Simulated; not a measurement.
# SiH3Cl (singlet): one geometry, many settings at distance Cl1–H2 along a hydrogen transfer = 1.336 Å

Aim: run SiH3Cl (singlet) at one geometry under a spread of methods and options, and see what each costs and gives.

The runs use an electronic-structure code, Gaussian basis; the settings change from run to run.

7 further runs of the same task are left out: 2 for a mislabelled method, 5 that didn't finish.

**1. What is computed**

The geometry derives from fragments relaxed apart (PBE0/def2-TZVP) and kept rigid, so it is no stationary point. A hydrogen atom is moved between rigid fragments.

5 atoms, charge 0, spin multiplicity 1.

Atoms are counted from 1 here; the program's logs count them from 0.

Bond lengths: Cl1–H2 1.336 Å, Si3–H4 1.526 Å, Si3–H5 1.526 Å. Angles: H4–Si3–H5 91.2°.

As a file:

```xyz
5
charge 0, multiplicity 1
Cl   -1.4493    0.0265    0.0000
H    -0.1133    0.0265    0.0000
Si    1.6697    0.0265    0.0000
H     2.2819   -0.8478    1.0900
H     2.2819   -0.8478   -1.0900
```

**2. MP2 on UHF/cc-pVDZ**

The input, in.yaml:

```yaml
crystal:
  periodic: [false, false, false]
  atoms:
    - {symbol: Cl, position_ang: [-1.449272, 0.026478, 0.000000]}
    - {symbol: H, position_ang: [-0.113272, 0.026478, 0.000000]}
    - {symbol: Si, position_ang: [1.669728, 0.026478, 0.000000]}
    - {symbol: H, position_ang: [2.281909, -0.847806, 1.090012]}
    - {symbol: H, position_ang: [2.281908, -0.847806, -1.090012]}
basis:
  gaussian: {orbitals: cc-pVDZ}
magnetization: {spin_polarized: true, initial_magnetization: 0}
correlation: {method: mp2, electrons: valence}
```

Command:

```
> dft run in.yaml --threads 1 --pin off --events-out ev --progress --plain --max-ram 2393MiB
```

Output:

```text
Functional definition: HF
  name "HF"
  cite "Fock, Z. Phys. 61, 126 (1930) doi:10.1007/BF01340294"
  parent pbe
  exchange = exact_x
  correlation = 0
512 factors; integrals over basis functions are off by at most 1.2e-3 eV
mean field evaluation 1: about -20409.7200 eV, gradient 9.9e0 eV
mean field evaluation 2: about -20409.7219 eV, gradient 9.9e0 eV
mean field evaluation 4: about -20410.6229 eV, gradient 1.0e0 eV
mean field evaluation 8: about -20410.6485 eV, gradient 4.5e-3 eV
mean field evaluation 16: about -20410.8054 eV, gradient 2.3e-2 eV
mean field -20410.80562562 eV, -750.0832718005 hartree, gradient 2.2e-6 eV, S^2 0.487095; 1 other end points of the search recorded, 0 dependent functions left out
10 core orbitals not correlated: weight in the atoms' cores, before any rotation towards them, 1.000 or more for the frozen orbitals, at most 0.000 for the correlated occupied ones
reference -20410.80562562 eV, -750.0832718005 hartree; 7, 7 occupied and 34, 34 virtual orbitals, 512 factors
second order -6.42208052 eV of doubles, -0.00000000 eV of singles
Total energy: -20417.22770614 eV, -750.3192789066 hartree
```

It took 0.63 s on 1 thread of Arm Neoverse V2, shared host.

From the report: ⟨S²⟩ of the determinant 0.487 (pure singlet: 0.00).

**3. NEVPT2(2,3)/6-31G***

Edit in.yaml of step 2 so:

```diff
@@ -9,4 +9,4 @@
 basis:
-  gaussian: {orbitals: cc-pVDZ}
-magnetization: {spin_polarized: true, initial_magnetization: 0}
-correlation: {method: mp2, electrons: valence}
+  gaussian: {orbitals: "6-31G*", point_charges: [{charge: -0.50, position_ang: [6.442, -0.803, -0.321]}]}
+correlation: {method: sc_nevpt2, electrons: valence, active_space: {window: {electrons: 2, orbitals: 3}}}
+accuracy: high
```

The command is unchanged.

Output:

```text
Functional definition: HF
  name "HF"
  cite "Fock, Z. Phys. 61, 126 (1930) doi:10.1007/BF01340294"
  parent pbe
  exchange = exact_x
  correlation = 0
813 factors; integrals over basis functions are off by at most 3.6e-9 eV
mean field evaluation 1: about -20408.4797 eV, gradient 1.4e1 eV
mean field evaluation 2: about -20408.5049 eV, gradient 1.4e1 eV
mean field evaluation 4: about -20409.4300 eV, gradient 1.4e0 eV
mean field evaluation 8: about -20409.4530 eV, gradient 1.1e-1 eV
mean field evaluation 16: about -20409.4533 eV, gradient 3.3e-8 eV
mean field -20409.45328351 eV, -750.0335741448 hartree, gradient 3.3e-8 eV, S^2 0.000000; 0 other end points of the search recorded, 0 dependent functions left out; unrestricted orbitals would lower it
reference -20409.45328351 eV, -750.0335741448 hartree; 17, 17 occupied and 27, 27 virtual orbitals, 813 factors
state -20410.16033602 eV, -750.0595578451 hartree
state -20410.16033602 eV, -750.0595578451 hartree; corrected -20415.34934037 eV, -750.2502502378 hartree
Total energy: -20415.34934037 eV, -750.2502502378 hartree
```

It took 1.4 s on 1 thread of Arm Neoverse V2, shared host.

From the report: 9 determinants; active occupations 1.90, 0.08, 0.02.

**4. CCSD(T) on RHF/6-31++G****

Edit in.yaml of step 3 so:

```diff
@@ -9,4 +9,5 @@
 basis:
-  gaussian: {orbitals: "6-31G*", point_charges: [{charge: -0.50, position_ang: [6.442, -0.803, -0.321]}]}
-correlation: {method: sc_nevpt2, electrons: valence, active_space: {window: {electrons: 2, orbitals: 3}}}
-accuracy: high
+  gaussian: {orbitals: "6-31++G**"}
+magnetization: {spin_polarized: false}
+correlation: {method: ccsd_t, electrons: outside_noble_gas}
+output: {forces: true}
```

Launched as before.

Output:

```text
Functional definition: HF
  name "HF"
  cite "Fock, Z. Phys. 61, 126 (1930) doi:10.1007/BF01340294"
  parent pbe
  exchange = exact_x
  correlation = 0
561 factors; integrals over basis functions are off by at most 1.0e-3 eV
mean field evaluation 1: about -20408.6942 eV, gradient 1.4e1 eV
mean field evaluation 2: about -20408.7099 eV, gradient 1.4e1 eV
mean field evaluation 4: about -20409.6094 eV, gradient 1.5e0 eV
mean field evaluation 8: about -20409.6366 eV, gradient 3.6e-3 eV
mean field evaluation 16: about -20409.6305 eV, gradient 5.0e-1 eV
mean field -20409.63661486 eV, -750.0403114474 hartree, gradient 8.6e-6 eV, S^2 0.000000; 0 other end points of the search recorded, 0 dependent functions left out; unrestricted orbitals would lower it
10 core orbitals not correlated: weight in the atoms' cores, before any rotation towards them, 1.000 or more for the frozen orbitals, at most 0.000 for the correlated occupied ones
reference -20409.63661486 eV, -750.0403114474 hartree; 7, 7 occupied and 47, 47 virtual orbitals, 561 factors
second order -6.42529580 eV of doubles, -0.00000000 eV of singles
cycle   1  -7.16757825 eV  change   -7.4e-1 eV  update   7.1e-2
cycle   2  -7.45507411 eV  change   -2.9e-1 eV  update   2.9e-2
cycle   3  -7.48636860 eV  change   -3.1e-2 eV  update   1.1e-2
cycle   4  -7.48455819 eV  change    1.8e-3 eV  update   4.9e-3
cycle   5  -7.48413791 eV  change    4.2e-4 eV  update   1.6e-3
cycle   6  -7.48417921 eV  change   -4.1e-5 eV  update   6.3e-4
cycle   7  -7.48413550 eV  change    4.4e-5 eV  update   2.2e-4
cycle   8  -7.48416689 eV  change   -3.1e-5 eV  update   8.6e-5
cycle   9  -7.48417241 eV  change   -5.5e-6 eV  update   2.8e-5
cycle  10  -7.48416341 eV  change    9.0e-6 eV  update   8.6e-6
cycle  11  -7.48416361 eV  change   -2.0e-7 eV  update   3.3e-6
cycle  12  -7.48416433 eV  change   -7.2e-7 eV  update   1.5e-6
perturbative correction -0.19057604 eV, -0.0070035404 hartree
the calculation of the forces begins
Total energy: -20417.31135523 eV, -750.3223529540 hartree
Atom 0 at    -1.449272     0.026478     0.000000 Å, force    -0.693426    -0.323595     0.000000 eV/Å
Atom 1 at    -0.113272     0.026478     0.000000 Å, force    -0.829968     0.603861    -0.000000 eV/Å
Atom 2 at     1.669728     0.026478     0.000000 Å, force     1.879322    -0.898666     0.000000 eV/Å
Atom 3 at     2.281909    -0.847806     1.090012 Å, force    -0.177964     0.309200    -0.056737 eV/Å
Atom 4 at     2.281908    -0.847806    -1.090012 Å, force    -0.177964     0.309200     0.056737 eV/Å
Dipole moment:     0.501947     0.060927    -0.000000 e Å
```

It took 3.2 s on 1 thread of Arm Neoverse V2, shared host.

From the report: correlation -7.6747 eV; T1 0.012; largest double amplitude 0.11.

**5. CCSD(T) on UHF/cc-pVDZ**

Edit in.yaml of step 4 so:

```diff
@@ -9,5 +9,6 @@
 basis:
-  gaussian: {orbitals: "6-31++G**"}
-magnetization: {spin_polarized: false}
-correlation: {method: ccsd_t, electrons: outside_noble_gas}
-output: {forces: true}
+  gaussian: {orbitals: cc-pVDZ}
+magnetization: {spin_polarized: true, initial_magnetization: 0}
+correlation: {method: ccsd_t, electrons: valence}
+accuracy: high
+scf: {lower_state_search: light}
```

The command is unchanged.

Output:

```text
Functional definition: HF
  name "HF"
  cite "Fock, Z. Phys. 61, 126 (1930) doi:10.1007/BF01340294"
  parent pbe
  exchange = exact_x
  correlation = 0
1086 factors; integrals over basis functions are off by at most 3.1e-9 eV
mean field evaluation 1: about -20409.7155 eV, gradient 9.9e0 eV
mean field evaluation 2: about -20409.7200 eV, gradient 9.9e0 eV
mean field evaluation 4: about -20410.6229 eV, gradient 1.0e0 eV
mean field evaluation 8: about -20410.6485 eV, gradient 4.6e-3 eV
mean field evaluation 16: about -20410.7298 eV, gradient 5.5e-1 eV
mean field evaluation 32: about -20410.6403 eV, gradient 1.7e-1 eV
mean field evaluation 64: about -20408.6743 eV, gradient 4.7e0 eV
mean field evaluation 96: about -20410.8057 eV, gradient 3.1e-4 eV
mean field evaluation 128: about -20410.8057 eV, gradient 6.3e-4 eV
mean field evaluation 160: about -20406.6085 eV, gradient 2.7e0 eV
mean field evaluation 192: about -20408.9952 eV, gradient 2.6e0 eV
mean field evaluation 224: about -20406.8782 eV, gradient 1.7e-1 eV
mean field -20410.80566719 eV, -750.0832733284 hartree, gradient 2.5e-8 eV, S^2 0.487101; 3 other end points of the search recorded, 0 dependent functions left out
determinant -20410.80566719 eV, -750.0832733284 hartree, with singles and doubles -20418.46273386 eV, -750.3646653382 hartree
determinant -20409.14856450 eV, -750.0223759277 hartree, with singles and doubles -20416.90086661 eV, -750.3072677756 hartree
determinant -20410.64851866 eV, -750.0774982264 hartree, with singles and doubles -20418.52909180 eV, -750.3671039474 hartree
10 core orbitals not correlated: weight in the atoms' cores, before any rotation towards them, 1.000 or more for the frozen orbitals, at most 0.000 for the correlated occupied ones
reference -20410.80566719 eV, -750.0832733284 hartree; 7, 7 occupied and 34, 34 virtual orbitals, 1086 factors
second order -6.42213101 eV of doubles, -0.00000000 eV of singles
cycle   1  -7.65968365 eV  change   -2.6e-3 eV  update   8.5e-3
cycle   2  -7.66512387 eV  change   -5.4e-3 eV  update   6.4e-3
cycle   3  -7.66975265 eV  change   -4.6e-3 eV  update   5.0e-3
cycle   4  -7.67514955 eV  change   -5.4e-3 eV  update   3.7e-3
cycle   5  -7.68569003 eV  change   -1.1e-2 eV  update   2.4e-3
cycle   6  -7.69112738 eV  change   -5.4e-3 eV  update   9.4e-4
cycle   7  -7.69251823 eV  change   -1.4e-3 eV  update   3.5e-4
cycle   8  -7.69244217 eV  change    7.6e-5 eV  update   1.5e-4
cycle   9  -7.69226797 eV  change    1.7e-4 eV  update   6.3e-5
cycle  10  -7.69228198 eV  change   -1.4e-5 eV  update   2.9e-5
cycle  11  -7.69229737 eV  change   -1.5e-5 eV  update   1.5e-5
cycle  12  -7.69230522 eV  change   -7.9e-6 eV  update   7.7e-6
cycle  13  -7.69229958 eV  change    5.6e-6 eV  update   4.2e-6
cycle  14  -7.69229923 eV  change    3.5e-7 eV  update   1.9e-6
cycle  15  -7.69229988 eV  change   -6.5e-7 eV  update   8.9e-7
cycle  16  -7.69230071 eV  change   -8.3e-7 eV  update   4.5e-7
cycle  17  -7.69230042 eV  change    2.9e-7 eV  update   2.3e-7
cycle  18  -7.69230006 eV  change    3.6e-7 eV  update   1.4e-7
cycle  19  -7.69229987 eV  change    2.0e-7 eV  update   9.7e-8
cycle  20  -7.69229971 eV  change    1.6e-7 eV  update   6.2e-8
cycle  21  -7.69229963 eV  change    7.3e-8 eV  update   4.3e-8
cycle  22  -7.69229945 eV  change    1.9e-7 eV  update   9.8e-8
cycle  23  -7.69229946 eV  change   -1.0e-8 eV  update   4.2e-8
cycle  24  -7.69229947 eV  change   -8.6e-9 eV  update   2.0e-8
cycle  25  -7.69229948 eV  change   -1.3e-8 eV  update   9.3e-9
cycle  26  -7.69229948 eV  change   -5.5e-9 eV  update   3.6e-9
cycle  27  -7.69229949 eV  change   -2.3e-9 eV  update   1.8e-9
cycle  28  -7.69229949 eV  change   -1.5e-9 eV  update  9.4e-10
cycle  29  -7.69229949 eV  change  -5.4e-10 eV  update  4.2e-10
perturbative correction -0.19509662 eV, -0.0071696684 hartree
Total energy: -20418.69306330 eV, -750.3731297889 hartree
```

Run time: 7.5 s. Hardware: 1 thread of Arm Neoverse V2, shared host.

From the report: ⟨S²⟩ of the determinant 0.487 (pure singlet: 0.00); correlation -7.8874 eV; T1 0.069; largest double amplitude 0.12.

**6. BCCD on RHF/cc-pVDZ**

Edit in.yaml of step 5 so:

```diff
@@ -9,6 +9,5 @@
 basis:
-  gaussian: {orbitals: cc-pVDZ}
-magnetization: {spin_polarized: true, initial_magnetization: 0}
-correlation: {method: ccsd_t, electrons: valence}
-accuracy: high
+  gaussian: {orbitals: cc-pVDZ, fitting: {mean_field: def2-universal-jkfit}}
+magnetization: {spin_polarized: false}
+correlation: {method: bccd, electrons: outside_noble_gas}
 scf: {lower_state_search: light}
```

Same command.

Output:

```text
Functional definition: HF
  name "HF"
  cite "Fock, Z. Phys. 61, 126 (1930) doi:10.1007/BF01340294"
  parent pbe
  exchange = exact_x
  correlation = 0
310 factors; integrals over basis functions are off by at most 3.8e-1 eV
mean field evaluation 1: about -20409.7226 eV, gradient 1.4e1 eV
mean field evaluation 2: about -20410.5272 eV, gradient 5.2e0 eV
mean field evaluation 4: about -20410.6425 eV, gradient 4.7e-1 eV
mean field evaluation 8: about -20409.7245 eV, gradient 1.4e1 eV
mean field -20410.64839703 eV, -750.0774937564 hartree, gradient 2.9e-6 eV, S^2 0.000000; 0 other end points of the search recorded, 0 dependent functions left out; unrestricted orbitals would lower it
mean field evaluation 16: about -20410.8040 eV, gradient 1.6e-1 eV
10 core orbitals not correlated: weight in the atoms' cores, before any rotation towards them, 1.000 or more for the frozen orbitals, at most 0.000 for the correlated occupied ones
reference -20410.64839703 eV, -750.0774937564 hartree; 7, 7 occupied and 34, 34 virtual orbitals, 310 factors
second order -6.75714367 eV of doubles, -0.00000000 eV of singles
cycle   1  -7.56469967 eV  change   -8.1e-1 eV  update   7.2e-2
cycle   2  -7.84794494 eV  change   -2.8e-1 eV  update   2.9e-2
cycle   3  -7.87573033 eV  change   -2.8e-2 eV  update   1.1e-2
cycle   4  -7.87248851 eV  change    3.2e-3 eV  update   5.0e-3
cycle   5  -7.87184781 eV  change    6.4e-4 eV  update   1.7e-3
cycle   6  -7.87177828 eV  change    7.0e-5 eV  update   6.5e-4
cycle   7  -7.87173862 eV  change    4.0e-5 eV  update   2.4e-4
cycle   8  -7.87180305 eV  change   -6.4e-5 eV  update   9.4e-5
cycle   9  -7.87182398 eV  change   -2.1e-5 eV  update   3.6e-5
cycle  10  -7.87181591 eV  change    8.1e-6 eV  update   1.8e-5
cycle  11  -7.87182047 eV  change   -4.6e-6 eV  update   9.6e-6
Total energy: -20418.52021749 eV, -750.3667778228 hartree
```

Run time: 0.45 s. Hardware: 1 thread of Arm Neoverse V2, shared host.

From the report: correlation -7.8718 eV; largest double amplitude 0.11.

**7. CISD/def2-SVPD**

Edit in.yaml of step 6 so:

```diff
@@ -9,5 +9,4 @@
 basis:
-  gaussian: {orbitals: cc-pVDZ, fitting: {mean_field: def2-universal-jkfit}}
-magnetization: {spin_polarized: false}
-correlation: {method: bccd, electrons: outside_noble_gas}
-scf: {lower_state_search: light}
+  gaussian: {orbitals: def2-SVPD}
+correlation: {active_space: {ras: {orbitals: [7, 0, 58], electrons: 14, max_holes: 2, max_particles: 2}, fixed_orbitals: true}}
+output: {forces: true}
```

Launched as before.

Output:

```text
Functional definition: HF
  name "HF"
  cite "Fock, Z. Phys. 61, 126 (1930) doi:10.1007/BF01340294"
  parent pbe
  exchange = exact_x
  correlation = 0
714 factors; integrals over basis functions are off by at most 1.2e-3 eV
mean field evaluation 1: about -20403.2923 eV, gradient 1.5e1 eV
mean field evaluation 2: about -20403.3064 eV, gradient 1.5e1 eV
mean field evaluation 4: about -20404.2853 eV, gradient 1.6e0 eV
mean field evaluation 8: about -20404.3133 eV, gradient 2.6e-1 eV
mean field evaluation 16: about -20404.3154 eV, gradient 1.6e-6 eV
mean field -20404.31542375 eV, -749.8447612812 hartree, gradient 1.6e-6 eV, S^2 0.000000; 0 other end points of the search recorded, 0 dependent functions left out
reference -20404.31542375 eV, -749.8447612812 hartree; 17, 17 occupied and 58, 58 virtual orbitals, 714 factors
state -20411.83035932 eV, -750.1209300695 hartree
the calculation of the forces begins
Total energy: -20411.83035932 eV, -750.1209300695 hartree
Atom 0 at    -1.449272     0.026478     0.000000 Å, force    -0.632755    -0.367865    -0.000000 eV/Å
Atom 1 at    -0.113272     0.026478     0.000000 Å, force    -1.043431     0.705740     0.000000 eV/Å
Atom 2 at     1.669728     0.026478     0.000000 Å, force     1.943007    -0.900191    -0.000000 eV/Å
Atom 3 at     2.281909    -0.847806     1.090012 Å, force    -0.133410     0.281158    -0.019593 eV/Å
Atom 4 at     2.281908    -0.847806    -1.090012 Å, force    -0.133410     0.281158     0.019593 eV/Å
Dipole moment:     0.459381     0.060770     0.000000 e Å
```

It took 8 s on 1 thread of Arm Neoverse V2, shared host; peak memory 0.62 GiB.

From the report: 118,837 determinants.

**8. BCCD(T)/cc-pVDZ**

Edit in.yaml of step 7 so:

```diff
@@ -9,4 +9,7 @@
 basis:
-  gaussian: {orbitals: def2-SVPD}
-correlation: {active_space: {ras: {orbitals: [7, 0, 58], electrons: 14, max_holes: 2, max_particles: 2}, fixed_orbitals: true}}
+  gaussian: {orbitals: cc-pVDZ}
+magnetization: {spin_polarized: true, initial_magnetization: 0}
+hamiltonian: {xc: {name: r2SCAN}}
+correlation: {method: bccd_t, electrons: valence}
+scf: {omitted_lower_state_checks: [cluster_reference]}
 output: {forces: true}
```

The command is unchanged.

Output:

```text
Functional definition: r2SCAN
  name "r2SCAN"
  cite "Furness, Kaplan, Ning, Perdew & Sun, J. Phys. Chem. Lett. 11, 8208 (2020) doi:10.1021/acs.jpclett.0c02405"
  cite "Furness, Kaplan, Ning, Perdew & Sun, J. Phys. Chem. Lett. 11, 9248 (2020) doi:10.1021/acs.jpclett.0c03077"
  parent r2scan
  parameter k0 = 0.174
  parameter k1 = 0.065
  parameter a1 = 4.9479
  exchange = r2scan_x(k0 = k0, k1 = k1, a1 = a1)
  correlation = r2scan_c
these checks for a lower state are left out or cut short: cluster_reference
512 factors; integrals over basis functions are off by at most 1.2e-3 eV
mean field evaluation 1: about -20444.3014 eV, gradient 9.2e0 eV
mean field evaluation 2: about -20444.2973 eV, gradient 9.2e0 eV
mean field evaluation 4: about -20444.8619 eV, gradient 3.2e0 eV
mean field evaluation 8: about -20444.9807 eV, gradient 6.7e-2 eV
mean field evaluation 16: about -20444.9808 eV, gradient 7.1e-6 eV
mean field evaluation 32: about -20444.9830 eV, gradient 2.1e-6 eV
mean field -20444.98298338 eV, -751.3392665321 hartree, gradient 2.7e-6 eV, S^2 0.086481; 3 other end points of the search recorded, 0 dependent functions left out
10 core orbitals not correlated: weight in the atoms' cores, before any rotation towards them, 1.000 or more for the frozen orbitals, at most 0.000 for the correlated occupied ones
reference -20410.32780692 eV, -750.0657122873 hartree; 7, 7 occupied and 34, 34 virtual orbitals, 512 factors
second order -6.94800700 eV of doubles, -0.21592409 eV of singles
cycle   1  -7.80253414 eV  change   -6.4e-1 eV  update   6.9e-2
cycle   2  -8.02217145 eV  change   -2.2e-1 eV  update   3.0e-2
cycle   3  -8.09473090 eV  change   -7.3e-2 eV  update   1.8e-2
cycle   4  -8.10331474 eV  change   -8.6e-3 eV  update   1.3e-2
cycle   5  -8.11393663 eV  change   -1.1e-2 eV  update   1.2e-2
cycle   6  -8.12723418 eV  change   -1.3e-2 eV  update   9.6e-3
cycle   7  -8.12813752 eV  change   -9.0e-4 eV  update   6.4e-3
cycle   8  -8.12854705 eV  change   -4.1e-4 eV  update   3.4e-3
cycle   9  -8.12518026 eV  change    3.4e-3 eV  update   1.4e-3
cycle  10  -8.12605356 eV  change   -8.7e-4 eV  update   4.8e-4
cycle  11  -8.12554973 eV  change    5.0e-4 eV  update   1.8e-4
cycle  12  -8.12612338 eV  change   -5.7e-4 eV  update   8.5e-5
cycle  13  -8.12579289 eV  change    3.3e-4 eV  update   5.3e-5
cycle  14  -8.12581167 eV  change   -1.9e-5 eV  update   2.8e-5
cycle  15  -8.12581672 eV  change   -5.1e-6 eV  update   1.4e-5
cycle  16  -8.12583326 eV  change   -1.7e-5 eV  update   6.4e-6
cycle  17  -8.12583121 eV  change    2.0e-6 eV  update   3.3e-6
cycle  18  -8.12582987 eV  change    1.3e-6 eV  update   8.5e-7
cycle  19  -8.12582945 eV  change    4.2e-7 eV  update   3.1e-7
cycle  20  -8.12582949 eV  change   -3.5e-8 eV  update   1.6e-7
cycle  21  -8.12582947 eV  change    1.6e-8 eV  update   7.5e-8
perturbative correction -0.19445801 eV, -0.0071462002 hartree
the calculation of the forces begins
Total energy: -20418.64809440 eV, -750.3714772126 hartree
Atom 0 at    -1.449272     0.026478     0.000000 Å, force    -0.897893    -0.350001    -0.000000 eV/Å
Atom 1 at    -0.113272     0.026478     0.000000 Å, force    -0.653486     0.614955     0.000000 eV/Å
Atom 2 at     1.669728     0.026478     0.000000 Å, force     1.695223    -0.478245    -0.000000 eV/Å
Atom 3 at     2.281909    -0.847806     1.090012 Å, force    -0.071922     0.106645     0.134630 eV/Å
Atom 4 at     2.281908    -0.847806    -1.090012 Å, force    -0.071922     0.106645    -0.134630 eV/Å
Dipole moment:     0.428085     0.038384     0.000000 e Å
Checks for a lower state left out: cluster_reference
```

Wall time 22 s (1 thread of Arm Neoverse V2, shared host).

From the report: ⟨S²⟩ of the determinant 0.086 (pure singlet: 0.00); correlation -8.3203 eV; largest double amplitude 0.11.

**9. All runs side by side**

Where basis and cores are those of an earlier RCCSDT(Q)/cc-pVDZ run (-20418.7608 eV), and the state is the same kind, the miss against it is given.

```
                                     level         correlated  functions  energy (eV)  from RCCSDT(Q) (meV)    time
                        MP2 on UHF/cc-pVDZ            valence         51  -20417.2277                1533.1  0.63 s
NEVPT2(2,3)/6-31G* (beside a point charge)            valence         44  -20415.3493                         1.4 s
                  CCSD(T) on RHF/6-31++G**  outside noble gas         64  -20417.3114                         3.2 s
                    CCSD(T) on UHF/cc-pVDZ            valence         51  -20418.6931                  67.7   7.5 s
                       BCCD on RHF/cc-pVDZ  outside noble gas         51  -20418.5202                 240.5  0.45 s
                            CISD/def2-SVPD  outside noble gas         75  -20411.8304                           8 s
      BCCD(T)/cc-pVDZ (on r2SCAN orbitals)            valence         51  -20418.6481                 112.7    22 s
```

**10. What came out**

| quantity | value |
| --- | --- |
| runs | 7 |
| quickest | BCCD on RHF/cc-pVDZ, 0.45 s |
| slowest | BCCD(T)/cc-pVDZ (on r2SCAN orbitals), 22 s |

What this shows: Total energies in different bases, with other cores or another treatment of relativity can't be set against each other. BCCD(T)/cc-pVDZ (on r2SCAN orbitals) took 49 times as long as BCCD on RHF/cc-pVDZ; the jobs differ in more than the method. Among the correlated runs with a miss given, it spans +68 to +1533 meV. Cores frozen from Kohn-Sham orbitals shift the total energy.
